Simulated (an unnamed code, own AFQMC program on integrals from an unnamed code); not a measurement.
# AlSiH3+ (doublet): quantum Monte Carlo beside coupled cluster, cc-pVTZ

How near does AFQMC come to the top of the ladder for AlSiH3+ (doublet)?

Method: cc-pVTZ, frozen cores; program: unnamed code, Gaussian basis, and an in-house AFQMC program on its integrals; all values are calculated.

To be run: PBE (unrestricted); CCSD(T) on UHF; r2SCAN (unrestricted); CCSD(T) on UHF; PBE0 (unrestricted); B3LYP (unrestricted); CCSD(T) on UHF; wB97M-V (unrestricted); B2PLYP (unrestricted); Phaseless AFQMC, CISD trial on UHF; Phaseless AFQMC, single-determinant trial on UHF; Free-projection AFQMC, CISD trial on UHF.

## (1) The geometry

The geometry is a PBE0/def2-TZVP stationary point (not a proven minimum) of the parent state, kept for this charge and spin.

5 atoms, charge 1, spin multiplicity 2.

Atoms are counted from 1 here; the program's logs count them from 0.

Bond lengths: Si1–Al2 2.589 Å, Si1–H3 1.498 Å, Si1–H4 1.498 Å, Si1–H5 1.498 Å. Angles: Al2–Si1–H3 112.9°, Al2–Si1–H4 112.9°, Al2–Si1–H5 112.9°, H3–Si1–H4 105.8°, H3–Si1–H5 105.8°, H4–Si1–H5 105.8°.

## (2) PBE (unrestricted)

Input file in.yaml:

```yaml
crystal:
  periodic: [false, false, false]
  atoms:
    - {symbol: Si, position_ang: [-1.171874, 0.006317, 0.021992]}
    - {symbol: Al, position_ang: [1.416563, -0.007636, -0.026584]}
    - {symbol: H, position_ang: [-1.748562, 1.388936, 0.007564]}
    - {symbol: H, position_ang: [-1.736469, -0.658410, 1.240098]}
    - {symbol: H, position_ang: [-1.781536, -0.702136, -1.148828]}
basis:
  gaussian: {orbitals: cc-pVTZ}
total_charge: 1
magnetization: {spin_polarized: true, initial_magnetization: 1}
hamiltonian: {xc: {name: PBE}}
output: {orbitals: {seedname: orbitals}}
```

Run with:

```
$ dft run in.yaml --threads 1 --pin off --events-out ev --progress --plain --max-ram 5632MiB --backend cpu
```

Output:

```text
Functional definition: PBE
  name "PBE"
  cite "Perdew, Burke & Ernzerhof, Phys. Rev. Lett. 77, 3865 (1996) doi:10.1103/PhysRevLett.77.3865"
  parent pbe
  parameter kappa = 0.804
  parameter beta = 0.06672455060314922
  exchange = pbe_x(kappa = kappa, mu = beta*pi^2/3)
  correlation = pbe_c(beta = beta)
728 factors; their error is unknown
mean field evaluation 1: about -14500.8488 eV, gradient 2.3e1 eV
mean field evaluation 2: about -14393.7084 eV, gradient 8.7e1 eV
mean field evaluation 4: about -14506.6195 eV, gradient 5.9e0 eV
mean field evaluation 8: about -14506.9338 eV, gradient 1.2e-1 eV
mean field evaluation 16: about -14506.9338 eV, gradient 3.5e-5 eV
mean field -14506.93383160 eV, -533.1199851582 hartree, gradient 3.5e-5 eV, S^2 0.755373; 0 other end points of the search recorded, 0 dependent functions left out
reference -14506.93387365 eV, -533.1199867036 hartree; 15, 14 occupied and 95, 96 virtual orbitals, 728 factors
Total energy: -14506.93387365 eV, -533.1199867036 hartree
```

Run time: 1.8 s. Hardware: 1 thread of AMD EPYC 7R13 (Zen 3), shared host; peak memory 1.9 GiB.

From the report: ⟨S²⟩ of the determinant 0.755 (pure doublet: 0.75).

## (3) CCSD(T) on UHF

Changes to in.yaml since step 2:

```diff
@@ -12,3 +12,2 @@
 magnetization: {spin_polarized: true, initial_magnetization: 1}
-hamiltonian: {xc: {name: PBE}}
-output: {orbitals: {seedname: orbitals}}
+correlation: {method: ccsd_t, electrons: outside_noble_gas, hamiltonian_folder: ham}
```

Run with:

```
$ dft run in.yaml --threads 1 --pin off --events-out ev --progress --plain --max-ram 16896MiB --backend cuda --devices 0, --max-vram 18GiB
```

Output (excerpt; [...] marks lines left out):

```text
Functional definition: HF
  name "HF"
  cite "Fock, Z. Phys. 61, 126 (1930) doi:10.1007/BF01340294"
  parent pbe
[...]
649 factors; integrals over basis functions are off by at most 9.3e-4 eV
[...]
mean field -14485.40767229 eV, -532.3289133945 hartree, gradient 6.5e-6 eV, S^2 0.787550; 1 other end points of the search recorded, 0 dependent functions left out
determinant -14485.40767229 eV, -532.3289133945 hartree, with singles and doubles -14490.69124984 eV, -532.5230812884 hartree
determinant -14483.03646153 eV, -532.2417730066 hartree, with singles and doubles -14488.14377515 eV, -532.4294633202 hartree
10 core orbitals not correlated: weight in the atoms' cores, before any rotation towards them, 1.000 or more for the frozen orbitals, at most 0.000 for the correlated occupied ones
reference -14485.40767229 eV, -532.3289133945 hartree; 5, 4 occupied and 95, 96 virtual orbitals, 649 factors
second order -4.14182640 eV of doubles, -0.00000000 eV of singles
cycle   1  -5.12876715 eV  change   -3.4e-1 eV  update   2.2e-2
[...]
cycle  10  -5.13956695 eV  change    2.0e-6 eV  update   4.1e-6
perturbative correction -0.15680329 eV, -0.0057624146 hartree
Total energy: -14490.70404252 eV, -532.5235514107 hartree
```

It took 3.1 s on 1 × NVIDIA H100 80GB HBM3 with 1 thread of AMD EPYC 7R13 (Zen 3), shared host; peak host memory 1.9 GiB.

From the report: ⟨S²⟩ of the determinant 0.788 (pure doublet: 0.75); correlation -5.2964 eV; T1 0.021; largest double amplitude 0.07.

This run also writes the integrals to the folder ham.

## (4) r2SCAN (unrestricted)

Changes to in.yaml since step 3:

```diff
@@ -12,2 +12,2 @@
 magnetization: {spin_polarized: true, initial_magnetization: 1}
-correlation: {method: ccsd_t, electrons: outside_noble_gas, hamiltonian_folder: ham}
+hamiltonian: {xc: {name: r2SCAN}}
```

Run with:

```
$ dft run in.yaml --threads 1 --pin off --events-out ev --progress --plain --max-ram 5632MiB --backend cpu
```

Output:

```text
Functional definition: r2SCAN
  name "r2SCAN"
  cite "Furness, Kaplan, Ning, Perdew & Sun, J. Phys. Chem. Lett. 11, 8208 (2020) doi:10.1021/acs.jpclett.0c02405"
  cite "Furness, Kaplan, Ning, Perdew & Sun, J. Phys. Chem. Lett. 11, 9248 (2020) doi:10.1021/acs.jpclett.0c03077"
  parent r2scan
  parameter k0 = 0.174
  parameter k1 = 0.065
  parameter a1 = 4.9479
  exchange = r2scan_x(k0 = k0, k1 = k1, a1 = a1)
  correlation = r2scan_c
728 factors; their error is unknown
mean field evaluation 1: about -14508.1368 eV, gradient 2.1e1 eV
mean field evaluation 2: about -14450.7443 eV, gradient 7.4e1 eV
mean field evaluation 4: about -14513.1575 eV, gradient 3.8e0 eV
mean field evaluation 8: about -14513.2811 eV, gradient 1.2e-1 eV
mean field evaluation 16: about -14513.2812 eV, gradient 6.2e-5 eV
mean field -14513.28120085 eV, -533.3532466759 hartree, gradient 6.2e-5 eV, S^2 0.764078; 0 other end points of the search recorded, 0 dependent functions left out
reference -14513.28121695 eV, -533.3532472674 hartree; 15, 14 occupied and 95, 96 virtual orbitals, 728 factors
Total energy: -14513.28121695 eV, -533.3532472674 hartree
```

It took 3.7 s on 1 thread of AMD EPYC 7R13 (Zen 3), shared host; peak memory 1.9 GiB.

From the report: ⟨S²⟩ of the determinant 0.764 (pure doublet: 0.75).

## (5) CCSD(T) on UHF

Changes to in.yaml since step 4:

```diff
@@ -9,5 +9,5 @@
 basis:
-  gaussian: {orbitals: cc-pVTZ}
+  gaussian: {orbitals: def2-TZVPP}
 total_charge: 1
 magnetization: {spin_polarized: true, initial_magnetization: 1}
-hamiltonian: {xc: {name: r2SCAN}}
+correlation: {method: ccsd_t, electrons: outside_noble_gas}
```

Run with:

```
$ dft run in.yaml --threads 1 --pin off --events-out ev --progress --plain --max-ram 16896MiB --backend cuda --devices 0, --max-vram 18GiB
```

Output (excerpt; [...] marks lines left out):

```text
Functional definition: HF
  name "HF"
  cite "Fock, Z. Phys. 61, 126 (1930) doi:10.1007/BF01340294"
  parent pbe
[...]
726 factors; integrals over basis functions are off by at most 9.2e-4 eV
[...]
mean field -14485.21010113 eV, -532.3216527884 hartree, gradient 8.3e-6 eV, S^2 0.787548; 1 other end points of the search recorded, 0 dependent functions left out
determinant -14485.21010113 eV, -532.3216527884 hartree, with singles and doubles -14490.49811878 eV, -532.5159838529 hartree
determinant -14482.84230660 eV, -532.2346379445 hartree, with singles and doubles -14487.95814406 eV, -532.4226415035 hartree
10 core orbitals not correlated: weight in the atoms' cores, before any rotation towards them, 1.000 or more for the frozen orbitals, at most 0.000 for the correlated occupied ones
reference -14485.21010113 eV, -532.3216527884 hartree; 5, 4 occupied and 111, 112 virtual orbitals, 726 factors
second order -4.14540925 eV of doubles, -0.00000000 eV of singles
cycle   1  -5.13066220 eV  change   -3.4e-1 eV  update   2.2e-2
[...]
cycle  10  -5.14343560 eV  change    2.4e-6 eV  update   4.4e-6
perturbative correction -0.15697991 eV, -0.0057689054 hartree
Total energy: -14490.51051664 eV, -532.5164394658 hartree
```

Wall time 2.9 s (1 × NVIDIA H100 80GB HBM3 with 1 thread of AMD EPYC 7R13 (Zen 3), shared host); peak host memory 1.9 GiB.

From the report: ⟨S²⟩ of the determinant 0.788 (pure doublet: 0.75); correlation -5.3004 eV; T1 0.021; largest double amplitude 0.07.

## (6) PBE0 (unrestricted)

Changes to in.yaml since step 5:

```diff
@@ -9,5 +9,6 @@
 basis:
-  gaussian: {orbitals: def2-TZVPP}
+  gaussian: {orbitals: cc-pVTZ}
 total_charge: 1
 magnetization: {spin_polarized: true, initial_magnetization: 1}
-correlation: {method: ccsd_t, electrons: outside_noble_gas}
+hamiltonian: {xc: {name: PBE0}}
+output: {orbitals: {seedname: orbitals}}
```

Run with:

```
$ dft run in.yaml --threads 1 --pin off --events-out ev --progress --plain --max-ram 5632MiB --backend cpu
```

Output:

```text
Functional definition: PBE0
  name "PBE0"
  cite "Adamo & Barone, J. Chem. Phys. 110, 6158 (1999) doi:10.1063/1.478522"
  cite "Perdew, Burke & Ernzerhof, Phys. Rev. Lett. 77, 3865 (1996) doi:10.1103/PhysRevLett.77.3865"
  parent pbe
  parameter a = 0.25
  parameter kappa = 0.804
  parameter beta = 0.06672455060314922
  exchange = (1 - a)*pbe_x(kappa = kappa, mu = beta*pi^2/3) + a*exact_x
  correlation = pbe_c(beta = beta)
749 factors; their error is unknown
mean field evaluation 1: about -14504.2483 eV, gradient 1.9e1 eV
mean field evaluation 2: about -14501.8603 eV, gradient 2.6e1 eV
mean field evaluation 4: about -14508.3142 eV, gradient 1.3e0 eV
mean field evaluation 8: about -14508.3811 eV, gradient 2.2e-2 eV
mean field evaluation 16: about -14508.3811 eV, gradient 3.2e-5 eV
mean field -14508.38111491 eV, -533.1731718391 hartree, gradient 3.2e-5 eV, S^2 0.760029; 0 other end points of the search recorded, 0 dependent functions left out
reference -14508.38114664 eV, -533.1731730052 hartree; 15, 14 occupied and 95, 96 virtual orbitals, 749 factors
Total energy: -14508.38114664 eV, -533.1731730052 hartree
```

Run time: 2.2 s. Hardware: 1 thread of AMD EPYC 7R13 (Zen 3), shared host; peak memory 1.9 GiB.

From the report: ⟨S²⟩ of the determinant 0.760 (pure doublet: 0.75).

## (7) B3LYP (unrestricted)

Changes to in.yaml since step 6:

```diff
@@ -12,3 +12,2 @@
 magnetization: {spin_polarized: true, initial_magnetization: 1}
-hamiltonian: {xc: {name: PBE0}}
-output: {orbitals: {seedname: orbitals}}
+hamiltonian: {xc: {name: B3LYP}}
```

Same command.

Output (excerpt; [...] marks lines left out):

```text
Functional definition: B3LYP
  name "B3LYP"
  cite "Stephens, Devlin, Chabalowski & Frisch, J. Phys. Chem. 98, 11623 (1994) doi:10.1021/j100096a001"
  cite "Becke, Phys. Rev. A 38, 3098 (1988) doi:10.1103/PhysRevA.38.3098"
  cite "Lee, Yang & Parr, Phys. Rev. B 37, 785 (1988) doi:10.1103/PhysRevB.37.785"
  cite "Vosko, Wilk & Nusair, Can. J. Phys. 58, 1200 (1980) doi:10.1139/p80-159"
[...]
749 factors; their error is unknown
[...]
mean field -14516.17585920 eV, -533.4596234080 hartree, gradient 3.3e-5 eV, S^2 0.757068; 0 other end points of the search recorded, 0 dependent functions left out
reference -14516.17610021 eV, -533.4596322653 hartree; 15, 14 occupied and 95, 96 virtual orbitals, 749 factors
Total energy: -14516.17610021 eV, -533.4596322653 hartree
```

Run time: 2.3 s. Hardware: 1 thread of AMD EPYC 7R13 (Zen 3), shared host; peak memory 1.9 GiB.

From the report: ⟨S²⟩ of the determinant 0.757 (pure doublet: 0.75).

## (8) CCSD(T) on UHF

Changes to in.yaml since step 7:

```diff
@@ -9,5 +9,5 @@
 basis:
-  gaussian: {orbitals: cc-pVTZ}
+  gaussian: {orbitals: "def2-QZVPP.json"}
 total_charge: 1
 magnetization: {spin_polarized: true, initial_magnetization: 1}
-hamiltonian: {xc: {name: B3LYP}}
+correlation: {method: ccsd_t, electrons: outside_noble_gas}
```

Run with:

```
$ dft run in.yaml --threads 1 --pin off --events-out ev --progress --plain --max-ram 16896MiB --backend cuda --devices 0, --max-vram 18GiB
```

Output (excerpt; [...] marks lines left out):

```text
Functional definition: HF
  name "HF"
  cite "Fock, Z. Phys. 61, 126 (1930) doi:10.1007/BF01340294"
  parent pbe
[...]
1338 factors; integrals over basis functions are off by at most 9.3e-4 eV
[...]
mean field -14485.63160085 eV, -532.3371426173 hartree, gradient 7.3e-6 eV, S^2 0.787974; 1 other end points of the search recorded, 0 dependent functions left out
determinant -14485.63160085 eV, -532.3371426173 hartree, with singles and doubles -14491.23543900 eV, -532.5430798711 hartree
determinant -14483.29214206 eV, -532.2511690925 hartree, with singles and doubles -14488.69421568 eV, -532.4496916365 hartree
10 core orbitals not correlated: weight in the atoms' cores, before any rotation towards them, 1.000 or more for the frozen orbitals, at most 0.000 for the correlated occupied ones
reference -14485.63160085 eV, -532.3371426173 hartree; 5, 4 occupied and 215, 216 virtual orbitals, 1338 factors
second order -4.44248135 eV of doubles, -0.00000000 eV of singles
cycle   1  -5.34428669 eV  change   -4.3e-1 eV  update   2.6e-2
[...]
cycle  10  -5.36717007 eV  change    2.1e-6 eV  update   5.5e-6
perturbative correction -0.17403517 eV, -0.0063956747 hartree
Total energy: -14491.17280609 eV, -532.5407781540 hartree
```

Wall time 5.5 s (1 × NVIDIA H100 80GB HBM3 with 1 thread of AMD EPYC 7R13 (Zen 3), shared host); peak host memory 1.9 GiB.

From the report: ⟨S²⟩ of the determinant 0.788 (pure doublet: 0.75); correlation -5.5412 eV; T1 0.021; largest double amplitude 0.07.

(Part 1 of 2 ends here.)
